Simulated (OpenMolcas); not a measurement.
# SO2 (sulfur dioxide) at TPSSh/cc-pVQZ (Cholesky decomposition)

Aim: the vertical ionisation energy of SO2 (sulfur dioxide) at TPSSh/cc-pVQZ (Cholesky decomposition), from 2 runs. 

Program for the calculation: OpenMolcas 26.06.

**What was measured.**

NIST CCCBDB quotes, for the gas: vertical ionisation energy 12.5 eV; dipole moment 1.63 D.

How close the calculation comes is told below.

## 1. The molecule

SO2: 3 atoms, total charge 0, spin state singlet. SMILES: `O=S=O`. Geometry: relaxed at PBE0-D4/def2-TZVP.

Bond lengths: O1–S2 1.431 Å, S2–O3 1.431 Å. Angles: O1–S2–O3 118.9°.

## 2. The energy at TPSSh/cc-pVQZ (Cholesky decomposition)

job.input

```
&GATEWAY
 BASLIB = $CurrDir
 COORD
 3
 angstrom
 O       -0.974420       0.645900      -0.459510
 S        0.269520       0.357380       0.186790
 O        0.704900      -1.003280       0.272720
 BASIS = cc-pVQZ
 GROUP = NoSym

&SEWARD
 MEDIUM

&SCF
 KSDFT = HYB_MGGA_XC_TPSSH
 PRORBITALS = 0
```

The basis set cc-pVQZ is read from a file made from the Basis Set Exchange's data (not shown).

Command:

```
$ export MOLCAS_MEM=1860
$ pymolcas job.input > job.log
```

The program printed, shortened:

```text
--- Start Module: gateway ---
[...]
--- Stop Module: gateway /rc=_RC_ALL_IS_WELL_ ---
--- Start Module: seward ---
[...]
      Basis functions          169
--- Stop Module: seward /rc=_RC_ALL_IS_WELL_ ---
[...]
--- Start Module: scf ---
[...]
       Convergence after  13 Iterations
[...]
::    Total KS-DFT energy                            -548.7305827691
[...]
      Total spin, S                                     0.0000000000
[...]
      Total electronic charge=   32.000000
      Total            charge=   -0.000000
[...]
      Dipole Moment (debye):
      Origin of the operator (angstrom)=    0.0673    0.0893    0.0467
                   X=  8.8102E-01               Y=  1.1682E+00               Z=  6.1059E-01           Total=  1.5855E+00
      Quadrupole Moment (debye*angstrom):
[...]
--- Stop Module: scf /rc=_RC_ALL_IS_WELL_ ---
[...]
```

It took 34 s on 1 thread of Arm Neoverse V1, shared host; peak memory 0.17 GiB.

## 3. The doublet cation at the same level

job.input

```
>>> EXPORT MOLCAS_PRINT=2

&GATEWAY
 BASLIB=$CurrDir
 COORD
 3
 angstrom
 O       -0.974420       0.645900      -0.459510
 S        0.269520       0.357380       0.186790
 O        0.704900      -1.003280       0.272720
 BASIS=cc-pVQZ
 GROUP=NoSym

&SEWARD
 MEDIUM

&SCF
 UHF
 CHARGE=1
 SPIN=2
 KSDFT=HYB_MGGA_XC_TPSSH
 PRORBITALS=0
```

The basis set cc-pVQZ is read from a file made from the Basis Set Exchange's data (not shown).

Command:

```
$ export MOLCAS_MEM=1860
$ pymolcas job.input > job.log
```

The program printed, shortened:

```text
--- Start Module: gateway ---
[...]
--- Stop Module: gateway /rc=_RC_ALL_IS_WELL_ ---
--- Start Module: seward ---
[...]
      Basis functions          169
--- Stop Module: seward /rc=_RC_ALL_IS_WELL_ ---
[...]
--- Start Module: scf ---
[...]
       Convergence after  15 Iterations
[...]
::    Total KS-DFT energy                            -548.2834517056
[...]
      Total spin, S                                     0.5043143596
[...]
      Total electronic charge=   31.000000
      Total            charge=    1.000000
[...]
      Dipole Moment (debye):
      Origin of the operator (angstrom)=    0.0673    0.0893    0.0467
                   X=  9.1238E-01               Y=  1.2098E+00               Z=  6.3232E-01           Total=  1.6419E+00
      Center of Charge (angstrom)
[...]
--- Stop Module: scf /rc=_RC_ALL_IS_WELL_ ---
[...]
```

Run time: 59 s. Hardware: 1 thread of Arm Neoverse V1, shared host; peak memory 0.17 GiB.

## 4. Results

Level: TPSSh/cc-pVQZ (Cholesky decomposition).

```
                                          quantity          value
                         singlet SO2: total energy  -548.73058 Eh
                        singlet SO2: dipole moment         1.59 D
                          singlet SO2: HOMO energy       -8.68 eV
                          singlet SO2: LUMO energy       -3.91 eV
                        singlet SO2: HOMO–LUMO gap        4.77 eV
                      doublet cation: total energy  -548.28345 Eh
doublet cation: HOMO energy (highest over α and β)      -17.84 eV
 doublet cation: LUMO energy (lowest over α and β)      -15.68 eV
                              doublet cation: ⟨S²⟩          0.759
vertical ionisation energy (to the doublet cation)      12.167 eV
```

**Reading.** This program's gradients are faulty for this kind of reference, so any forces in the log (doublet cation) can't be trusted; the energy can. The vertical ionisation energy comes to 12.17 eV (281 kcal/mol). The negative HOMO energy of the first species, 8.68 eV, lies 3.49 eV below that difference. The measured vertical value is 12.50 eV (NIST CCCBDB): this level is 0.33 eV (2.7 %) too low. At TPSSh/cc-pVQZ: Experiment gives 1.63 D for the dipole moment (NIST CCCBDB), so the computed value is 0.04 D (2.7 %) too low. Mulliken charges (doublet cation) run from -0.05 on O1 to +1.10 on S2; in a basis this large or diffuse they mean little.
